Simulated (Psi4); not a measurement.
# C3H6O (propylene oxide): revPBE/def2-SVP

What is the energy change on altering one bond length of C3H6O (propylene oxide) at revPBE/def2-SVP? 

The results are computed with Psi4 1.11.

2 further runs of the same task are left out: 2 set aside as unsound or not needed.

**What was measured.**

From NIST CCCBDB, for the gas: dipole moment 2.01 D.

The runs below are set against these values where they give the same quantity.

## 1. Starting point

C3H6O: 10 atoms, total charge 0, spin state singlet. SMILES: `CC1CO1`. Geometry: relaxed at PBE0-D4/def2-TZVP.

Bond lengths: C1–C2 1.495 Å, C2–C3 1.459 Å, C2–O4 1.420 Å, C3–O4 1.418 Å, C1–H5 1.091 Å, C1–H6 1.093 Å, C1–H7 1.093 Å, C2–H8 1.090 Å, C3–H9 1.088 Å, C3–H10 1.087 Å. Some angles: C1–C2–C3 122.2°, C1–C2–O4 116.7°, C3–C2–O4 59.0°, C2–C3–O4 59.1°, C2–O4–C3 61.9°, C1–C2–H8 115.7°, C3–C2–H8 117.1°, O4–C2–H8 113.3°, C2–C1–H5 110.5°, C2–C1–H6 110.6°.

## 2. The energy at revPBE/def2-SVP

Contents of input.json:

```json
{
 "schema_name": "qcschema_input",
 "schema_version": 1,
 "molecule": {
  "schema_name": "qcschema_molecule",
  "schema_version": 2,
  "symbols": ["C", "C", "C", "O", "H", "H", "H", "H", "H", "H"],
  "geometry": [0.39835427, 0.76193757, -2.19699559, 0.84810908, -0.44181797, 0.31936372, -1.03330224, -0.38248057, 2.33362279, -0.62474346, -2.60914486, 0.89913169, -1.62251885, 0.87437628, -2.59383808, 1.18882671, 2.66999404, -2.23989238, 1.2944624, -0.33372563, -3.70065067, 2.82060521, -0.62058606, 0.88476977, -2.8275972, 0.56276044, 1.99555079, -0.44219591, -0.48112427, 4.29893796],
  "molecular_charge": 0,
  "molecular_multiplicity": 1,
  "fix_symmetry": "c1"
 },
 "driver": "energy",
 "model": {
  "method": "revpbe",
  "basis": "def2-SVP"
 },
 "keywords": {
  "reference": "rks",
  "puream": true,
  "e_convergence": 1e-09,
  "d_convergence": 1e-08,
  "scf_type": "pk",
  "dft_radial_points": 99,
  "dft_spherical_points": 590
 }
}
```

Run with:

```console
$ psi4 --qcschema input.json -n 1 --memory 1600MB
```

stdout (excerpt; [...] marks lines left out):

```text
[...]
  Running in c1 symmetry.
[...]
  Nuclear repulsion =  125.391482251937049
[...]
  Multiplicity = 1
[...]
  Nalpha       = 16
  Nbeta        = 16
[...]
    Number of basis functions: 86
[...]
   @RKS iter   1:  -192.55511432182192    3.46999e-02   9.27582e-03 DIIS/ADIIS
[...]
   @RKS iter  12:  -192.90835428669604   -7.95808e-13   2.30337e-09 DIIS
[...]
    Orbital Energies [Eh]
    ---------------------
    Doubly Occupied:
       1A    -18.771147     2A     -9.954976     3A     -9.948815
       4A     -9.905028     5A     -0.982027     6A     -0.670375
       7A     -0.583780     8A     -0.529633     9A     -0.453485
      10A     -0.417260    11A     -0.379829    12A     -0.356122
      13A     -0.331396    14A     -0.321685    15A     -0.259074
      16A     -0.213104
[...]
  @RKS Final Energy:  -192.90835428669604
   => Energetics <=
    Nuclear Repulsion Energy =            125.3914822519370489
    One-Electron Energy =                -508.9413348013173959
    Two-Electron Energy =                 217.6831529500036027
    DFT Exchange-Correlation Energy =     -27.0416546873192551
    Empirical Dispersion Energy =           0.0000000000000000
    VV10 Nonlocal Energy =                  0.0000000000000000
    Total Energy =                       -192.9083542866960386
[...]
 Multipole Moments:
 ------------------------------------------------------------------------------------
     Multipole            Electronic (a.u.)      Nuclear  (a.u.)        Total (a.u.)
 ------------------------------------------------------------------------------------
 L = 1.  Multiply by 2.5417464519 to convert [e a0] to [Debye]
 Dipole X            :         -0.3913366            0.5629012            0.1715647
 Dipole Y            :         -2.6883675            3.3609665            0.6725990
 Dipole Z            :          1.6402268           -1.6188763            0.0213505
 Magnitude           :                                                    0.6944636
[...]
```

The result, in JSON:

```text
{
 "driver": "energy",
 "model": {
  "method": "revpbe",
  "basis": "def2-SVP"
 },
 "success": true,
 "return_result": -192.90835428669604,
 "properties": {
  "calcinfo_nbasis": 86,
  "calcinfo_nmo": 86,
  "calcinfo_nalpha": 16,
  "calcinfo_nbeta": 16,
  "calcinfo_natom": 10,
  "nuclear_repulsion_energy": 125.39148225193705,
  "return_energy": -192.90835428669604,
  "scf_one_electron_energy": -508.9413348013174,
  "scf_two_electron_energy": 217.6831529500036,
  "scf_xc_energy": -27.041654687319255,
  "scf_dipole_moment": [0.1715646506516436, 0.6725990021736674, 0.02135052752829214],
  "scf_total_energy": -192.90835428669604,
  "scf_iterations": 12
 }
}
```

Wall time 30 s (1 thread of Intel Xeon Platinum 8259CL at 2.50GHz (Skylake/Cascade Lake), shared host); peak memory 0.95 GiB.

## 3. The distorted shape: energy and forces at revPBE/def2-SVP

Contents of c3h6o.dat:

```
memory 1600 MB

molecule system {
  0 1
  C
  C 1 1.495183
  C 2 1.458886 1 122.20106
  O 3 1.418226 2 59.13745 1 103.93334
  H 1 1.091447 2 110.5205 4 43.24521
  H 1 1.093153 5 108.69779 2 -121.49635
  H 1 1.092782 5 108.30038 6 -117.09148
  H 2 1.9619 4 113.33884 3 108.58393
  H 3 1.088005 4 115.27681 2 110.06305
  H 3 1.087276 9 115.4942 4 -138.57538
  units angstrom
  symmetry c1
  no_reorient
  no_com
}

set puream true
set e_convergence 1e-09
set d_convergence 1e-08
set scf_type pk
set dft_radial_points 99
set dft_spherical_points 590

e_tot, wfn = gradient("revpbe/def2-SVP", return_wfn=True)
oeprop(wfn, "MULLIKEN_CHARGES", "WIBERG_LOWDIN_INDICES", "MAYER_INDICES", title="REVPBE")
print_variables()
```

Run with:

```console
$ psi4 c3h6o.dat c3h6o.out -n 1
```

c3h6o.out (excerpt; [...] marks lines left out):

```text
[...]
  Running in c1 symmetry.
[...]
  Nuclear repulsion =  122.659903123080383
[...]
  Multiplicity = 1
[...]
  Nalpha       = 16
  Nbeta        = 16
[...]
    Number of basis functions: 86
[...]
   @RKS iter   1:  -192.32107108286215    8.26479e-02   1.01709e-02 DIIS/ADIIS
[...]
   @RKS iter  13:  -192.80146473077443   -5.40012e-12   4.41497e-09 DIIS
[...]
  @RKS Final Energy:  -192.80146473077443
   => Energetics <=
    Nuclear Repulsion Energy =            122.6599031230803831
    One-Electron Energy =                -503.0270656393761897
    Two-Electron Energy =                 214.4266807973671973
    DFT Exchange-Correlation Energy =     -26.8609830118457928
    Empirical Dispersion Energy =           0.0000000000000000
    VV10 Nonlocal Energy =                  0.0000000000000000
    Total Energy =                       -192.8014647307744269
[...]
 Multipole Moments:
 ------------------------------------------------------------------------------------
     Multipole            Electronic (a.u.)      Nuclear  (a.u.)        Total (a.u.)
 ------------------------------------------------------------------------------------
 L = 1.  Multiply by 2.5417464519 to convert [e a0] to [Debye]
 Dipole X            :          2.4844472           -2.8337863           -0.3493391
 Dipole Y            :         -1.1611482            0.6066491           -0.5544991
 Dipole Z            :          1.9933558           -2.4663568           -0.4730010
 Magnitude           :                                                    0.8082308
[...]
  -Total Gradient:
     Atom            X                  Y                   Z
    ------   -----------------  -----------------  -----------------
       1        0.006101878602    -0.018040607459    -0.004991871310
       2       -0.000966503957    -0.029181197584    -0.027980982796
       3        0.014344827295     0.000018203382    -0.010582573555
       4       -0.002074396412    -0.019728049181     0.010470511504
       5       -0.005338501132     0.011056850352     0.001763693121
       6        0.009491527070    -0.001232177078     0.003680009986
       7       -0.005549625451    -0.007727813055     0.004940823680
       8       -0.022878724281     0.050678847271     0.028607863045
       9        0.000550108765     0.013226158568     0.005666608210
      10        0.006316163938     0.000934048864    -0.011574778971
[...]
```

Run time: 39 s. Hardware: 1 thread of Intel Xeon Platinum 8259CL at 2.50GHz (Skylake/Cascade Lake), shared host; peak memory 0.94 GiB.

## 4. Results

At revPBE/def2-SVP:

| quantity | value |
| --- | --- |
| first shape: total energy | -192.90835 Eh |
| first shape: dipole moment | 1.77 D |
| first shape: HOMO energy | -5.80 eV |
| first shape: LUMO energy | 1.41 eV |
| first shape: HOMO–LUMO gap | 7.21 eV |
| distorted shape: total energy | -192.80146 Eh |
| distorted shape: dipole moment | 2.05 D |
| distorted shape: HOMO energy | -5.99 eV |
| distorted shape: LUMO energy | -2.36 eV |
| distorted shape: HOMO–LUMO gap | 3.64 eV |
| distorted shape: largest force on an atom | 3.216 eV/Å |
| energy change with the C2–H8 bond stretched from 1.090 to 1.962 Å | 2.909 eV |

One bond (distorted shape) is far stretched, which a spin-restricted single reference describes badly; a broken-symmetry solution may lie lower. With the C2–H8 bond stretched from 1.090 to 1.962 Å the energy rises by 2.91 eV (281 kJ/mol). The first shape isn't relaxed at this level, so the change isn't measured from a minimum. A restricted reference can't describe the breaking bond well at this length. The measured dipole moment is 2.01 D (NIST CCCBDB); the computed value is 0.24 D (12 %) too low. Mulliken charges (distorted shape) run from -0.25 on O4 to +0.16 on C3.
